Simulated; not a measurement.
**AlH4 (doublet): correlated methods under varied settings at distance Al1–H5 = 4.319 Å**

Aim: run AlH4 (doublet) at one geometry under a spread of methods and options, and see what each costs and gives.

Computed with an electronic-structure code, Gaussian basis. Level: the settings change from run to run.

32 further runs of the same task are left out: 8 for a known fault of the program, 2 for a mislabelled method, 17 that didn't finish, 5 set aside as unsound or not needed.

### Step 1. The system

The geometry derives from a PBE0/def2-TZVP stationary point (not a proven minimum). One bond is set to the value named and the two fragments are kept rigid.

5 atoms, charge 0, spin multiplicity 2.

Atoms are counted from 1 here; the program's logs count them from 0.

Bond lengths: Al1–H4 1.595 Å, H2–H3 0.766 Å.

### Step 2. NEVPT2(3,5)/def2-SVP

The input, in.yaml:

```yaml
crystal:
  periodic: [false, false, false]
  atoms:
    - {symbol: Al, position_ang: [-0.104110, 0.076722, -0.129078]}
    - {symbol: H, position_ang: [0.404479, 0.078377, 1.989462]}
    - {symbol: H, position_ang: [-0.361309, 0.067669, 1.960079]}
    - {symbol: H, position_ang: [0.689058, 1.459885, -0.185107]}
    - {symbol: H, position_ang: [2.054682, -3.659713, -0.309154]}
basis:
  gaussian: {orbitals: def2-SVP}
magnetization: {spin_polarized: false, initial_magnetization: 1}
correlation: {method: sc_nevpt2, electrons: outside_noble_gas, active_space: {window: {electrons: 3, orbitals: 5}, states: [{multiplicity: 2, weights: [1, 0.5, 1]}]}}
scf: {lower_state_search: off}
output: {forces: true}
```

Command:

```console
> dft run in.yaml --threads 1 --pin off --events-out ev --progress --plain --max-ram 2393MiB
```

Output, shortened:

```text
Functional definition: HF
  name "HF"
  cite "Fock, Z. Phys. 61, 126 (1930) doi:10.1007/BF01340294"
  parent pbe
[...]
612 factors; integrals over basis functions are off by at most 2.4e-7 eV
[...]
mean field -6639.10719176 eV, -243.9826891486 hartree, gradient 8.1e-7 eV, S^2 0.750000; 0 other end points of the search recorded, 0 dependent functions left out
reference -6639.10719176 eV, -243.9826891486 hartree; 9, 8 occupied and 29, 30 virtual orbitals, 612 factors
state -6639.72436963 eV, -244.0053700171 hartree
state -6638.38420562 eV, -243.9561198979 hartree
state -6636.84882391 eV, -243.8996956609 hartree
state -6639.72436963 eV, -244.0053700171 hartree; corrected -6641.52704483 eV, -244.0716171087 hartree
state -6638.38420562 eV, -243.9561198979 hartree; corrected -6640.17942144 eV, -244.0220928627 hartree
state -6636.84882391 eV, -243.8996956609 hartree; corrected -6638.61170392 eV, -243.9644803065 hartree
[...]
WARN: the results are in doubt because close orbitals or states may skew the forces
Total energy: -6640.09138379 eV, -244.0188575386 hartree
Atom 0 at    -0.104110     0.076722    -0.129078 Å, force    -0.289317    -0.183088    -1.588406 eV/Å
Atom 1 at     0.404479     0.078377     1.989462 Å, force    -0.296782     0.214807     0.704760 eV/Å
Atom 2 at    -0.361309     0.067669     1.960079 Å, force     0.524217    -0.020606     0.571134 eV/Å
Atom 3 at     0.689058     1.459885    -0.185107 Å, force     0.071369    -0.028095     0.309053 eV/Å
Atom 4 at     2.054682    -3.659713    -0.309154 Å, force    -0.009487     0.016981     0.003459 eV/Å
Dipole moment:    -0.013958    -0.080710     0.413127 e Å
In doubt: close orbitals or states may skew the forces
Checks for a lower state left out: stability, starts, cluster_reference, orbital_swaps, neighbouring_geometries, increment
```

Wall time 0.93 s (1 thread of Arm Neoverse V2, shared host).

From the report: 50 determinants; active occupations (of the averaged states) 1.36, 1.00, 0.41, 0.23, 0.01. Mind the lines of doubt at the end of the log.

### Step 3. NEVPT4(SD)(1,8)/6-31G*

The input, in.yaml:

```yaml
crystal:
  periodic: [false, false, false]
  atoms:
    - {symbol: Al, position_ang: [-0.104110, 0.076722, -0.129078]}
    - {symbol: H, position_ang: [0.404479, 0.078377, 1.989462]}
    - {symbol: H, position_ang: [-0.361309, 0.067669, 1.960079]}
    - {symbol: H, position_ang: [0.689058, 1.459885, -0.185107]}
    - {symbol: H, position_ang: [2.054682, -3.659713, -0.309154]}
basis:
  gaussian: {orbitals: "6-31G*"}
magnetization: {spin_polarized: false, initial_magnetization: 1}
correlation: {method: fic_nevpt4_sd, electrons: outside_noble_gas, active_space: {window: {electrons: 1, orbitals: 8}}}
```

The command is unchanged.

Output:

```text
Functional definition: HF
  name "HF"
  cite "Fock, Z. Phys. 61, 126 (1930) doi:10.1007/BF01340294"
  parent pbe
  exchange = exact_x
  correlation = 0
294 factors; integrals over basis functions are off by at most 1.2e-3 eV
mean field evaluation 1: about -6635.4183 eV, gradient 1.3e1 eV
mean field evaluation 2: about -6635.4256 eV, gradient 1.3e1 eV
mean field evaluation 4: about -6640.0932 eV, gradient 6.0e0 eV
mean field evaluation 8: about -6640.6778 eV, gradient 3.1e-1 eV
mean field evaluation 16: about -6640.6785 eV, gradient 4.6e-6 eV
mean field -6640.67846360 eV, -244.0404323236 hartree, gradient 4.6e-6 eV, S^2 0.750000; 1 other end points of the search recorded, 0 dependent functions left out
reference -6640.67846360 eV, -244.0404323236 hartree; 9, 8 occupied and 18, 19 virtual orbitals, 294 factors
state -6640.67846360 eV, -244.0404323236 hartree
state -6640.67846360 eV, -244.0404323236 hartree; corrected -6642.92547604 eV, -244.1230085079 hartree
WARN: 7 active orbitals are nearly empty or full. The corrections depend on them more than the energy does, and are more stable in an active space without them
Total energy: -6642.92547604 eV, -244.1230085079 hartree
```

Wall time 0.66 s (1 thread of Arm Neoverse V2, shared host); peak memory 0.26 GiB.

From the report: 8 determinants; active occupations 1.00, 0.00, 0.00, 0.00, 0.00, 0.00, 0.00, 0.00. The report marks this result as in doubt.

### Step 4. CCSDT(Q) on UHF/6-31G

Changes to in.yaml since step 3:

```diff
@@ -9,4 +9,6 @@
 basis:
-  gaussian: {orbitals: "6-31G*"}
-magnetization: {spin_polarized: false, initial_magnetization: 1}
-correlation: {method: fic_nevpt4_sd, electrons: outside_noble_gas, active_space: {window: {electrons: 1, orbitals: 8}}}
+  gaussian: {orbitals: 6-31G}
+magnetization: {spin_polarized: true, initial_magnetization: 1}
+correlation: {method: ccsdt_q, electrons: outside_noble_gas}
+scf: {lower_state_search: off}
+output: {forces: true}
```

Same command.

Output, shortened:

```text
Functional definition: HF
  name "HF"
  cite "Fock, Z. Phys. 61, 126 (1930) doi:10.1007/BF01340294"
  parent pbe
[...]
451 factors; integrals over basis functions are off by at most 8.9e-8 eV
[...]
mean field -6640.32178325 eV, -244.0273245626 hartree, gradient 6.2e-6 eV, S^2 1.048838; 0 other end points of the search recorded, 0 dependent functions left out
5 core orbitals not correlated: weight in the atoms' cores, before any rotation towards them, 1.000 or more for the frozen orbitals, at most 0.000 for the correlated occupied ones
reference -6640.32178325 eV, -244.0273245626 hartree; 4, 3 occupied and 12, 13 virtual orbitals, 451 factors
second order -1.16889689 eV of doubles, -0.00000000 eV of singles
cycle   1  -1.52635584 eV  change   -3.6e-1 eV  update   6.4e-2
[...]
cycle  27  -1.89667891 eV  change   -1.7e-9 eV  update   2.2e-7
perturbative correction -0.00109540 eV, -0.0000402551 hartree
[...]
Total energy: -6642.21955755 eV, -244.0970664819 hartree
Atom 0 at    -0.104110     0.076722    -0.129078 Å, force    -1.039318    -1.317665    -1.765876 eV/Å
Atom 1 at     0.404479     0.078377     1.989462 Å, force    -0.538478     0.357270     0.751150 eV/Å
Atom 2 at    -0.361309     0.067669     1.960079 Å, force     0.804247    -0.102246     0.658878 eV/Å
Atom 3 at     0.689058     1.459885    -0.185107 Å, force     0.771023     1.064115     0.355155 eV/Å
Atom 4 at     2.054682    -3.659713    -0.309154 Å, force     0.002526    -0.001474     0.000693 eV/Å
Dipole moment:     0.100237     0.079105     0.347101 e Å
Checks for a lower state left out: starts, cluster_reference, orbital_swaps, neighbouring_geometries, increment
```

Wall time 6 s (1 thread of Arm Neoverse V2, shared host).

From the report: ⟨S²⟩ of the determinant 1.049 (pure doublet: 0.75); correlation -1.8978 eV; T1 0.092; largest double amplitude 0.13.

### Step 5. All runs side by side

Where basis and cores are those of an earlier FCI/6-31G run (-6642.2203 eV), and the state is the same kind, the miss against it is given. † marks a result that the program doubts.

| level | correlated | functions | energy (eV) | from FCI (meV) | time |
| --- | --- | --- | --- | --- | --- |
| NEVPT2(3,5)/def2-SVP (mean of several states) † | outside noble gas | 38 | -6640.0914 |  | 0.93 s |
| NEVPT4(SD)(1,8)/6-31G* † | outside noble gas | 27 | -6642.9255 |  | 0.66 s |
| CCSDT(Q) on UHF/6-31G | outside noble gas | 21 | -6642.2196 | 0.8 | 6 s |

### Step 6. What came out

| quantity | value |
| --- | --- |
| runs | 3 |
| quickest | NEVPT4(SD)(1,8)/6-31G* †, 0.66 s |
| slowest | CCSDT(Q) on UHF/6-31G, 6 s |

In words: Total energies in different bases, with other cores or another treatment of relativity can't be set against each other. CCSDT(Q) on UHF/6-31G took 9 times as long as NEVPT4(SD)(1,8)/6-31G* †; the jobs differ in more than the method.
